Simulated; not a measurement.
## Antifluorite Mg2Ge

These are dielectric-dependent PBE hybrid (PAW) values and carry that method's errors.

Settings: plane-wave cutoff 460 eV, 8×8×8 k mesh, Fermi–Dirac smearing 0.01 eV, exact-exchange fraction 0.061 as found, scalar-relativistic PAW data made under PBE.

Cell: measured lattice: a = 6.385 Å, b = 6.385 Å, c = 6.385 Å, α = 90.00°, β = 90.00°, γ = 90.00°.

For antifluorite Mg2Ge, the band gap comes out as 0.37 eV (on the SCF k mesh) (indirect) and the smallest direct gap on the k points sampled is 1.32 eV.

Measured, for comparison: band gap 0.74 eV (temperature not stated, no zero-point or thermal correction, indirect, Γ–X; as tabulated in Ryu et al. (2019), arXiv:1905.06140).

Note: cell and atoms aren't relaxed at this level (pressure 0.6 GPa).

Spin–orbit coupling is not included.

Computed values are for the static lattice.

It cost roughly 4 core-minutes of CPU time.
